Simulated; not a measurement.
# AlBH₂ (singlet): wB97M-V, B2PLYP, RKS PBE0 over a scan of the scale of all distances, 6-31G, part 2 of 3

Gaussian basis; 6-31G, all electrons in the functionals, frozen cores in the correlation of double hybrids and RPA.

### 8 wB97M-V, 2.020

in.yaml reads:

```yaml
crystal:
  periodic: [false, false, false]
  atoms:
    - {symbol: B, position_ang: [0.000000, -0.477892, 2.883281]}
    - {symbol: Al, position_ang: [0.000000, 0.234998, -1.206003]}
    - {symbol: H, position_ang: [0.000000, 0.740895, 4.971982]}
    - {symbol: H, position_ang: [0.000000, -1.905769, -3.614111]}
basis:
  gaussian: {orbitals: 6-31G}
magnetization: {spin_polarized: true, initial_magnetization: 0}
hamiltonian: {xc: {name: wB97M-V}}
output: {forces: true, orbitals: {seedname: orbitals}}
```

Started as:

```sh
$ dft run in.yaml --threads 1 --pin off --events-out ev --progress --plain --max-ram 2393MiB
```

The program printed:

```text
Functional definition: wB97M-V
  name "wB97M-V"
  cite "Mardirossian & Head-Gordon, J. Chem. Phys. 144, 214110 (2016) doi:10.1063/1.4952647"
  cite "Becke, J. Chem. Phys. 107, 8554 (1997) doi:10.1063/1.475007"
  cite "Vydrov & Van Voorhis, J. Chem. Phys. 133, 244103 (2010) doi:10.1063/1.3521275"
  # Of w^i u^j: cxij and so on, Table III.
  parameter omega = 0.3/bohr
  parameter cx = 0.15
  parameter cx01 = 1.007
  parameter cx10 = 0.259
  parameter css00 = 0.443
  parameter css04 = -1.437
  parameter css10 = -4.535
  parameter css20 = -3.390
  parameter css43 = 4.278
  parameter cos00 = 1.000
  parameter cos10 = 1.358
  parameter cos20 = 2.924
  parameter cos21 = -8.812
  parameter cos60 = -1.390
  parameter cos61 = 9.142
  parameter b = 6.0
  parameter c = 0.01
  gx(w, u) = 1 - cx + cx01*u + cx10*w
  gss(w, u) = css00 + css04*u^4 + css10*w + css20*w^2 + css43*w^4*u^3
  gos(w, u) = cos00 + cos10*w + (cos20 + cos21*u)*w^2 + (cos60 + cos61*u)*w^6
  exchange = spin_sum(e_x_unif_sr(omega)*gx(b97_w, b97_u_x)) + cx*exact_x_sr(omega) + exact_x_lr(omega)
  correlation = spin_sum(e_c_pw_mod_same_spin*gss(b97_w, b97_u_same))
      + integral(e_c_pw_mod_opposite_spin*gos(b97_w_opposite, b97_u_opposite)) + vv10(b, c)
329 factors; integrals over basis functions are off by at most 2.0e-4 eV
134 factors; integrals over basis functions are off by at most 2.4e-5 eV
mean field evaluation 1: about -7287.3641 eV, gradient 1.5e1 eV
mean field evaluation 2: about -7261.5784 eV, gradient 4.3e1 eV
mean field evaluation 4: about -7292.3469 eV, gradient 8.2e-1 eV
mean field evaluation 8: about -7292.3694 eV, gradient 1.1e-1 eV
mean field evaluation 16: about -7292.3700 eV, gradient 2.2e-3 eV
mean field evaluation 32: about -7292.4267 eV, gradient 4.8e-1 eV
mean field evaluation 64: about -7292.5721 eV, gradient 2.1e-1 eV
mean field evaluation 96: about -7292.5780 eV, gradient 9.3e-6 eV
mean field evaluation 128: about -7292.5700 eV, gradient 2.1e-4 eV
mean field evaluation 160: about -7292.5555 eV, gradient 4.9e-1 eV
mean field evaluation 192: about -7292.5392 eV, gradient 5.9e-1 eV
mean field -7292.57797362 eV, -267.9972974437 hartree, gradient 8.3e-6 eV, S^2 0.874035; 14 other end points of the search recorded, 0 dependent functions left out
the calculation of the forces begins
reference -7292.57801903 eV, -267.9972991126 hartree; 10, 10 occupied and 16, 16 virtual orbitals, 329 factors
Total energy: -7292.57801903 eV, -267.9972991126 hartree
Atom 0 at     0.000000    -0.477892     2.883281 Å, force     0.000000     0.917665     1.384673 eV/Å
Atom 1 at     0.000000     0.234998    -1.206003 Å, force     0.000000    -0.688087    -0.616475 eV/Å
Atom 2 at     0.000000     0.740895     4.971982 Å, force     0.000000    -0.885405    -1.494009 eV/Å
Atom 3 at     0.000000    -1.905769    -3.614111 Å, force     0.000000     0.655827     0.725811 eV/Å
Dipole moment:    -0.000000     0.256853     0.207882 e Å
```

Run time: 38 s. Hardware: 1 thread of Arm Neoverse V1, shared host.

From the report: ⟨S²⟩ of the determinant 0.874 (pure singlet: 0.00). The determinant is far from a pure spin state, so its energy mixes those of several spin states (harmless only where they are near-degenerate, as at dissociation).

From 1.000: +671.9 kJ/mol.

### 9 wB97M-V, 2.396

in.yaml reads:

```yaml
crystal:
  periodic: [false, false, false]
  atoms:
    - {symbol: B, position_ang: [0.000000, -0.566846, 3.419971]}
    - {symbol: Al, position_ang: [0.000000, 0.278741, -1.430486]}
    - {symbol: H, position_ang: [0.000000, 0.878804, 5.897459]}
    - {symbol: H, position_ang: [0.000000, -2.260507, -4.286837]}
basis:
  gaussian: {orbitals: 6-31G}
magnetization: {spin_polarized: true, initial_magnetization: 0}
hamiltonian: {xc: {name: wB97M-V}}
output: {orbitals: {seedname: orbitals}}
```

Launched as before.

The program printed:

```text
Functional definition: wB97M-V
  name "wB97M-V"
  cite "Mardirossian & Head-Gordon, J. Chem. Phys. 144, 214110 (2016) doi:10.1063/1.4952647"
  cite "Becke, J. Chem. Phys. 107, 8554 (1997) doi:10.1063/1.475007"
  cite "Vydrov & Van Voorhis, J. Chem. Phys. 133, 244103 (2010) doi:10.1063/1.3521275"
  # Of w^i u^j: cxij and so on, Table III.
  parameter omega = 0.3/bohr
  parameter cx = 0.15
  parameter cx01 = 1.007
  parameter cx10 = 0.259
  parameter css00 = 0.443
  parameter css04 = -1.437
  parameter css10 = -4.535
  parameter css20 = -3.390
  parameter css43 = 4.278
  parameter cos00 = 1.000
  parameter cos10 = 1.358
  parameter cos20 = 2.924
  parameter cos21 = -8.812
  parameter cos60 = -1.390
  parameter cos61 = 9.142
  parameter b = 6.0
  parameter c = 0.01
  gx(w, u) = 1 - cx + cx01*u + cx10*w
  gss(w, u) = css00 + css04*u^4 + css10*w + css20*w^2 + css43*w^4*u^3
  gos(w, u) = cos00 + cos10*w + (cos20 + cos21*u)*w^2 + (cos60 + cos61*u)*w^6
  exchange = spin_sum(e_x_unif_sr(omega)*gx(b97_w, b97_u_x)) + cx*exact_x_sr(omega) + exact_x_lr(omega)
  correlation = spin_sum(e_c_pw_mod_same_spin*gss(b97_w, b97_u_same))
      + integral(e_c_pw_mod_opposite_spin*gos(b97_w_opposite, b97_u_opposite)) + vv10(b, c)
329 factors; integrals over basis functions are off by at most 3.0e-4 eV
134 factors; integrals over basis functions are off by at most 2.8e-5 eV
mean field evaluation 1: about -7283.7270 eV, gradient 1.6e1 eV
mean field evaluation 2: about -7239.8127 eV, gradient 5.2e1 eV
mean field evaluation 4: about -7290.2004 eV, gradient 2.7e0 eV
mean field evaluation 8: about -7290.3902 eV, gradient 4.9e-1 eV
mean field evaluation 16: about -7290.3965 eV, gradient 3.8e-3 eV
mean field evaluation 32: about -7291.4493 eV, gradient 1.5e0 eV
mean field evaluation 64: about -7291.6796 eV, gradient 1.2e-5 eV
mean field evaluation 96: about -7291.6889 eV, gradient 4.8e-4 eV
mean field evaluation 128: about -7291.3594 eV, gradient 9.0e-4 eV
mean field evaluation 160: about -7291.6796 eV, gradient 4.9e-6 eV
mean field evaluation 192: about -7291.2403 eV, gradient 4.3e-1 eV
mean field evaluation 224: about -7291.6139 eV, gradient 6.5e-1 eV
mean field -7291.68885881 eV, -267.9646230769 hartree, gradient 7.2e-6 eV, S^2 1.652589; 16 other end points of the search recorded, 0 dependent functions left out
reference -7291.68890693 eV, -267.9646248455 hartree; 10, 10 occupied and 16, 16 virtual orbitals, 329 factors
Total energy: -7291.68890693 eV, -267.9646248455 hartree
```

Wall time 52 s (1 thread of Arm Neoverse V1, shared host).

From the report: ⟨S²⟩ of the determinant 1.653 (pure singlet: 0.00). The determinant is far from a pure spin state, so its energy mixes those of several spin states (harmless only where they are near-degenerate, as at dissociation).

From 1.000: +757.7 kJ/mol.

### 10 B2PLYP, 0.897

in.yaml reads:

```yaml
crystal:
  periodic: [false, false, false]
  atoms:
    - {symbol: B, position_ang: [0.000000, -0.212212, 1.280348]}
    - {symbol: Al, position_ang: [0.000000, 0.104353, -0.535537]}
    - {symbol: H, position_ang: [0.000000, 0.329001, 2.207855]}
    - {symbol: H, position_ang: [0.000000, -0.846275, -1.604880]}
basis:
  gaussian: {orbitals: 6-31G}
magnetization: {spin_polarized: true, initial_magnetization: 0}
hamiltonian: {xc: {name: B2PLYP}}
correlation: {electrons: outside_noble_gas}
```

Same command.

The program printed, cut to the lines that bear on the results:

```text
Functional definition: B2PLYP
  name "B2PLYP"
  cite "Grimme, J. Chem. Phys. 124, 034108 (2006) doi:10.1063/1.2148954"
  cite "Becke, Phys. Rev. A 38, 3098 (1988) doi:10.1103/PhysRevA.38.3098"
  cite "Lee, Yang & Parr, Phys. Rev. B 37, 785 (1988) doi:10.1103/PhysRevB.37.785"
[...]
328 factors; integrals over basis functions are off by at most 1.9e-4 eV
[...]
mean field -7294.45234705 eV, -268.0661793965 hartree, gradient 3.6e-6 eV, S^2 0.874506; 12 other end points of the search recorded, 0 dependent functions left out
6 core orbitals not correlated: weight in the atoms' cores, before any rotation towards them, 1.000 or more for the frozen orbitals, at most 0.000 for the correlated occupied ones
reference -7294.45247617 eV, -268.0661841417 hartree; 4, 4 occupied and 16, 16 virtual orbitals, 328 factors
second order -2.69211417 eV of doubles, -0.00000000 eV of singles
Total energy: -7295.17934699 eV, -268.0928961519 hartree
```

Wall time 3.9 s (1 thread of Arm Neoverse V1, shared host).

From the report: ⟨S²⟩ of the determinant 0.875 (pure singlet: 0.00). The determinant is far from a pure spin state, so its energy mixes those of several spin states (harmless only where they are near-degenerate, as at dissociation).

### 11 B2PLYP, 1.000

in.yaml reads:

```yaml
crystal:
  periodic: [false, false, false]
  atoms:
    - {symbol: B, position_ang: [0.000000, -0.236580, 1.427367]}
    - {symbol: Al, position_ang: [0.000000, 0.116336, -0.597031]}
    - {symbol: H, position_ang: [0.000000, 0.366780, 2.461377]}
    - {symbol: H, position_ang: [0.000000, -0.943450, -1.789164]}
basis:
  gaussian: {orbitals: 6-31G}
magnetization: {spin_polarized: true, initial_magnetization: 0}
hamiltonian: {xc: {name: B2PLYP}}
correlation: {electrons: outside_noble_gas}
```

Launched as before.

The program printed, cut to the lines that bear on the results:

```text
Functional definition: B2PLYP
  name "B2PLYP"
  cite "Grimme, J. Chem. Phys. 124, 034108 (2006) doi:10.1063/1.2148954"
  cite "Becke, Phys. Rev. A 38, 3098 (1988) doi:10.1103/PhysRevA.38.3098"
  cite "Lee, Yang & Parr, Phys. Rev. B 37, 785 (1988) doi:10.1103/PhysRevB.37.785"
[...]
328 factors; integrals over basis functions are off by at most 2.5e-4 eV
[...]
mean field -7295.19851577 eV, -268.0936005914 hartree, gradient 6.0e-6 eV, S^2 0.760507; 12 other end points of the search recorded, 0 dependent functions left out
6 core orbitals not correlated: weight in the atoms' cores, before any rotation towards them, 1.000 or more for the frozen orbitals, at most 0.000 for the correlated occupied ones
reference -7295.19865087 eV, -268.0936055563 hartree; 4, 4 occupied and 16, 16 virtual orbitals, 328 factors
second order -2.75723034 eV of doubles, -0.00000000 eV of singles
Total energy: -7295.94310306 eV, -268.1209636698 hartree
```

Wall time 4.4 s (1 thread of Arm Neoverse V1, shared host).

From the report: ⟨S²⟩ of the determinant 0.761 (pure singlet: 0.00). The determinant is far from a pure spin state, so its energy mixes those of several spin states (harmless only where they are near-degenerate, as at dissociation).

### 12 B2PLYP, 1.139

in.yaml reads:

```yaml
crystal:
  periodic: [false, false, false]
  atoms:
    - {symbol: B, position_ang: [0.000000, -0.269465, 1.625771]}
    - {symbol: Al, position_ang: [0.000000, 0.132506, -0.680018]}
    - {symbol: H, position_ang: [0.000000, 0.417762, 2.803508]}
    - {symbol: H, position_ang: [0.000000, -1.074590, -2.037858]}
basis:
  gaussian: {orbitals: 6-31G}
magnetization: {spin_polarized: true, initial_magnetization: 0}
hamiltonian: {xc: {name: B2PLYP}}
correlation: {electrons: outside_noble_gas}
```

Launched as before.

The program printed, cut to the lines that bear on the results:

```text
Functional definition: B2PLYP
  name "B2PLYP"
  cite "Grimme, J. Chem. Phys. 124, 034108 (2006) doi:10.1063/1.2148954"
  cite "Becke, Phys. Rev. A 38, 3098 (1988) doi:10.1103/PhysRevA.38.3098"
  cite "Lee, Yang & Parr, Phys. Rev. B 37, 785 (1988) doi:10.1103/PhysRevB.37.785"
[...]
328 factors; integrals over basis functions are off by at most 3.1e-4 eV
[...]
mean field -7294.51923016 eV, -268.0686373056 hartree, gradient 5.4e-6 eV, S^2 0.565823; 8 other end points of the search recorded, 0 dependent functions left out
6 core orbitals not correlated: weight in the atoms' cores, before any rotation towards them, 1.000 or more for the frozen orbitals, at most 0.000 for the correlated occupied ones
reference -7294.51937034 eV, -268.0686424572 hartree; 4, 4 occupied and 16, 16 virtual orbitals, 328 factors
second order -2.60218607 eV of doubles, -0.00000000 eV of singles
Total energy: -7295.22196058 eV, -268.0944621722 hartree
```

Wall time 4.6 s (1 thread of Arm Neoverse V1, shared host).

From the report: ⟨S²⟩ of the determinant 0.566 (pure singlet: 0.00). The determinant is far from a pure spin state, so its energy mixes those of several spin states (harmless only where they are near-degenerate, as at dissociation).

From 1.000: +69.6 kJ/mol.

### 13 B2PLYP, 1.319

in.yaml reads:

```yaml
crystal:
  periodic: [false, false, false]
  atoms:
    - {symbol: B, position_ang: [0.000000, -0.312049, 1.882697]}
    - {symbol: Al, position_ang: [0.000000, 0.153447, -0.787484]}
    - {symbol: H, position_ang: [0.000000, 0.483783, 3.246556]}
    - {symbol: H, position_ang: [0.000000, -1.244411, -2.359907]}
basis:
  gaussian: {orbitals: 6-31G}
magnetization: {spin_polarized: true, initial_magnetization: 0}
hamiltonian: {xc: {name: B2PLYP}}
correlation: {electrons: outside_noble_gas}
```

Same command.

The program printed, cut to the lines that bear on the results:

```text
Functional definition: B2PLYP
  name "B2PLYP"
  cite "Grimme, J. Chem. Phys. 124, 034108 (2006) doi:10.1063/1.2148954"
  cite "Becke, Phys. Rev. A 38, 3098 (1988) doi:10.1103/PhysRevA.38.3098"
  cite "Lee, Yang & Parr, Phys. Rev. B 37, 785 (1988) doi:10.1103/PhysRevB.37.785"
[...]
328 factors; integrals over basis functions are off by at most 3.0e-4 eV
[...]
mean field -7292.84164037 eV, -268.0069870181 hartree, gradient 5.7e-6 eV, S^2 0.374632; 9 other end points of the search recorded, 0 dependent functions left out
6 core orbitals not correlated: weight in the atoms' cores, before any rotation towards them, 1.000 or more for the frozen orbitals, at most 0.000 for the correlated occupied ones
reference -7292.84178799 eV, -268.0069924431 hartree; 4, 4 occupied and 16, 16 virtual orbitals, 328 factors
second order -2.94990123 eV of doubles, -0.00000000 eV of singles
Total energy: -7293.63826133 eV, -268.0362622982 hartree
```

Wall time 4.4 s (1 thread of Arm Neoverse V1, shared host).

From the report: ⟨S²⟩ of the determinant 0.375 (pure singlet: 0.00).

From 1.000: +222.4 kJ/mol.

### 14 B2PLYP, 1.519

in.yaml reads:

```yaml
crystal:
  periodic: [false, false, false]
  atoms:
    - {symbol: B, position_ang: [0.000000, -0.359365, 2.168170]}
    - {symbol: Al, position_ang: [0.000000, 0.176714, -0.906890]}
    - {symbol: H, position_ang: [0.000000, 0.557138, 3.738832]}
    - {symbol: H, position_ang: [0.000000, -1.433101, -2.717740]}
basis:
  gaussian: {orbitals: 6-31G}
magnetization: {spin_polarized: true, initial_magnetization: 0}
hamiltonian: {xc: {name: B2PLYP}}
correlation: {electrons: outside_noble_gas}
```

Launched as before.

The program printed, cut to the lines that bear on the results:

```text
Functional definition: B2PLYP
  name "B2PLYP"
  cite "Grimme, J. Chem. Phys. 124, 034108 (2006) doi:10.1063/1.2148954"
  cite "Becke, Phys. Rev. A 38, 3098 (1988) doi:10.1103/PhysRevA.38.3098"
  cite "Lee, Yang & Parr, Phys. Rev. B 37, 785 (1988) doi:10.1103/PhysRevB.37.785"
[...]
328 factors; integrals over basis functions are off by at most 2.6e-4 eV
[...]
mean field -7291.20614921 eV, -267.9468838265 hartree, gradient 9.2e-6 eV, S^2 0.116356; 7 other end points of the search recorded, 0 dependent functions left out
6 core orbitals not correlated: weight in the atoms' cores, before any rotation towards them, 1.000 or more for the frozen orbitals, at most 0.000 for the correlated occupied ones
reference -7291.20630351 eV, -267.9468894970 hartree; 4, 4 occupied and 16, 16 virtual orbitals, 328 factors
second order -3.26280006 eV of doubles, -0.00000000 eV of singles
Total energy: -7292.08725953 eV, -267.9792640335 hartree
```

It took 3.9 s on 1 thread of Arm Neoverse V1, shared host.

From the report: ⟨S²⟩ of the determinant 0.116 (pure singlet: 0.00).

From 1.000: +372.0 kJ/mol.

### 15 B2PLYP, 1.762

in.yaml reads:

```yaml
crystal:
  periodic: [false, false, false]
  atoms:
    - {symbol: B, position_ang: [0.000000, -0.416854, 2.515021]}
    - {symbol: Al, position_ang: [0.000000, 0.204984, -1.051969]}
    - {symbol: H, position_ang: [0.000000, 0.646266, 4.336946]}
    - {symbol: H, position_ang: [0.000000, -1.662359, -3.152507]}
basis:
  gaussian: {orbitals: 6-31G}
magnetization: {spin_polarized: true, initial_magnetization: 0}
hamiltonian: {xc: {name: B2PLYP}}
correlation: {electrons: outside_noble_gas}
```

Same command.

The program printed, cut to the lines that bear on the results:

```text
Functional definition: B2PLYP
  name "B2PLYP"
  cite "Grimme, J. Chem. Phys. 124, 034108 (2006) doi:10.1063/1.2148954"
  cite "Becke, Phys. Rev. A 38, 3098 (1988) doi:10.1103/PhysRevA.38.3098"
  cite "Lee, Yang & Parr, Phys. Rev. B 37, 785 (1988) doi:10.1103/PhysRevB.37.785"
[...]
328 factors; integrals over basis functions are off by at most 2.1e-4 eV
[...]
mean field -7289.62619088 eV, -267.8888214286 hartree, gradient 6.9e-6 eV, S^2 0.658115; 14 other end points of the search recorded, 0 dependent functions left out
6 core orbitals not correlated: weight in the atoms' cores, before any rotation towards them, 1.000 or more for the frozen orbitals, at most 0.000 for the correlated occupied ones
reference -7289.62635369 eV, -267.8888274118 hartree; 4, 4 occupied and 16, 16 virtual orbitals, 328 factors
second order -2.69727143 eV of doubles, -0.00000000 eV of singles
Total energy: -7290.35461697 eV, -267.9155905939 hartree
```

Run time: 6.5 s. Hardware: 1 thread of Arm Neoverse V1, shared host.

From the report: ⟨S²⟩ of the determinant 0.658 (pure singlet: 0.00). The determinant is far from a pure spin state, so its energy mixes those of several spin states (harmless only where they are near-degenerate, as at dissociation).

From 1.000: +539.2 kJ/mol.

(Continued in part 3 of 3.)
